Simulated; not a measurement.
# B2H (quartet): inputs that go wrong

4 inputs are run for B2H (quartet) as typed; the log has to tell whether the result can be used and what must change.

Program: an electronic-structure code, Gaussian basis. Level of theory: the settings change from run to run. These are calculated values, not measurements.

22 further runs of the same task are left out: 4 for a known fault of the program, 5 that didn't finish, 13 set aside as unsound or not needed.

**1. The system**

The geometry is a PBE0/def2-TZVP stationary point (not a proven minimum).

3 atoms, charge 0, spin multiplicity 4.

Atoms are counted from 1 here; the program's logs count them from 0.

Bond lengths: B1–B2 1.520 Å, B1–H3 1.178 Å. Angles: B2–B1–H3 180.0°.

**2. Attempt 1**

Input file in.yaml:

```yaml
crystal:
  periodic: [false, false, false]
  atoms:
    - {symbol: B, position_ang: [0.000000, 0.000000, 0.114060]}
    - {symbol: B, position_ang: [0.000000, 0.000000, -1.406367]}
    - {symbol: H, position_ang: [0.000000, 0.000000, 1.292307]}
basis:
  gaussian: {orbitals: def2-SVPD}
magnetization: {spin_polarized: false, initial_magnetization: 3}
correlation: {method: sc_nevpt2, electrons: outside_noble_gas}
accuracy: high
```

Command:

```sh
dft run in.yaml --threads 1 --pin off --events-out ev --progress --plain --max-ram 2393MiB
```

The log of the run:

```text
Error: this correlation method needs an active space: name one as the reference
```

It took 0.03 s on 1 thread of Intel Xeon 6975P-C, shared host.

**Diagnosis.** The run was refused. This method needs an active space and has none. To mend it, add an active_space block.

**3. Attempt 2**

Input file in.yaml:

```yaml
crystal:
  periodic: [false, false, false]
  atoms:
    - {symbol: B, position_ang: [0.000000, 0.000000, 0.114060]}
    - {symbol: B, position_ang: [0.000000, 0.000000, -1.406367]}
    - {symbol: H, position_ang: [0.000000, 0.000000, 1.292307]}
basis:
  gaussian: {orbitals: def2-SVPD}
magnetization: {spin_polarized: false, initial_magnetization: 3}
hamiltonian: {xc: {name: r2SCAN}}
correlation: {method: sc_nevpt2, electrons: outside_noble_gas, diis_vectors: 2}
scf: {lower_state_search: light}
output: {forces: true}
```

Same command.

The log of the run:

```text
Error: "diis_vectors" apply only to coupled cluster; leave them out
```

It took 0.03 s on 1 thread of Intel Xeon 6975P-C, shared host.

Diagnosis: The run was refused. It says: «"diis_vectors" apply only to coupled cluster».

**4. Attempt 3**

Input file in.yaml:

```yaml
crystal:
  periodic: [false, false, false]
  atoms:
    - {symbol: B, position_ang: [0.000000, 0.000000, 0.114060]}
    - {symbol: B, position_ang: [0.000000, 0.000000, -1.406367]}
    - {symbol: H, position_ang: [0.000000, 0.000000, 1.292307]}
basis:
  gaussian: {orbitals: 6-31G}
magnetization: {spin_polarized: false, initial_magnetization: 4}
correlation: {method: fic_nevpt4_sd, electrons: valence, active_space: {window: {electrons: 3, orbitals: 6}}}
```

Launched as before.

The log of the run:

```text
Error: a molecule whose nuclei and cores have a total charge of 11 cannot have a net charge of 0 together with 4 unpaired electrons
```

It took 0.03 s on 1 thread of Intel Xeon 6975P-C, shared host.

Diagnosis: The run was refused. The number of unpaired electrons doesn't fit the electron count. To mend it, make charge and initial_magnetization agree.

**5. Attempt 4**

Input file in.yaml:

```yaml
crystal:
  periodic: [false, false, false]
  atoms:
    - {symbol: B, position_ang: [0.000000, 0.000000, 0.060361]}
    - {symbol: B, position_ang: [0.000000, 0.000000, -0.744249]}
    - {symbol: H, position_ang: [0.000000, 0.000000, 0.683889]}
basis:
  gaussian: {orbitals: "6-31++G**"}
magnetization: {spin_polarized: false, initial_magnetization: 3}
correlation: {method: bccd_t, electrons: outside_noble_gas}
accuracy: high
output: {forces: true}
```

Launched as before.

The log of the run, shortened:

```text
Functional definition: HF
  name "HF"
  cite "Fock, Z. Phys. 61, 126 (1930) doi:10.1007/BF01340294"
  parent pbe
[...]
715 factors; integrals over basis functions are off by at most 2.7e-9 eV
[...]
mean field -1310.68532908 eV, -48.1667974293 hartree, gradient 3.6e-8 eV, S^2 3.750000; 8 other end points of the search recorded, 0 dependent functions left out
[...]
determinant -1310.68532908 eV, -48.1667974293 hartree, with singles and doubles -1314.34173589 eV, -48.3011679012 hartree
determinant -1310.66491784 eV, -48.1660473300 hartree, with singles and doubles -1314.41041768 eV, -48.3036919103 hartree
determinant -1309.38586217 eV, -48.1190429012 hartree, with singles and doubles -1312.95644208 eV, -48.2502592926 hartree
determinant -1310.68532908 eV, -48.1667974293 hartree, with singles and doubles -1314.41036925 eV, -48.3036901307 hartree
determinant -1310.66491784 eV, -48.1660473300 hartree, with singles and doubles -1314.41681321 eV, -48.3039269417 hartree
[...]
2 core orbitals not correlated: weight in the atoms' cores, before any rotation towards them, 0.999 or more for the frozen orbitals, at most 0.000 for the correlated occupied ones
reference -1310.66491784 eV, -48.1660473300 hartree; 5, 2 occupied and 37, 40 virtual orbitals, 715 factors
second order -2.98642847 eV of doubles, -0.05529328 eV of singles
cycle   1  -3.75320945 eV  change   -1.3e-3 eV  update   3.4e-3
[...]
cycle  25  -3.75186573 eV  change  -1.8e-10 eV  update  2.1e-10
perturbative correction -0.07865576 eV, -0.0028905459 hartree
[...]
Total energy: -1314.49543933 eV, -48.3068163983 hartree
Atom 0 at     0.000000     0.000000     0.060361 Å, force     0.000000     0.000000    73.760122 eV/Å
Atom 1 at     0.000000     0.000000    -0.744249 Å, force    -0.000000    -0.000000  -148.440290 eV/Å
Atom 2 at     0.000000     0.000000     0.683889 Å, force    -0.000000    -0.000000    74.680168 eV/Å
Dipole moment:     0.000000     0.000000     0.232843 e Å
```

Run time: 7 s. Hardware: 1 thread of Intel Xeon 6975P-C, shared host; peak memory 0.28 GiB.

What is wrong: The run converged, which proves nothing about the input. The coordinates are scaled by the bohr-ångström factor. The shortest distance is 0.62 Å, against 1.18 Å in the geometry of step 1. Its energy belongs to another geometry. Fix: restore the coordinates in ångström.

**6. Summary**

```csv
attempt,level,ended,cause,time
1,'sc_nevpt2'/def2-SVPD,refused,this method needs an active space and has none,0.03 s
2,'sc_nevpt2'/def2-SVPD,refused,"diis_vectors" apply only to coupled cluster,0.03 s
3,"NEVPT4(SD)(3,6)/6-31G",refused,the number of unpaired electrons doesn't fit the electron count,0.03 s
4,BCCD(T) on ROHF/6-31++G**,converged,the coordinates are scaled by the bohr-ångström factor,7 s
```

3 refused, 1 converged. The input that converges on a wrong geometry or spin is the dangerous one: no error points at it, so geometry and ⟨S²⟩ have to be checked.
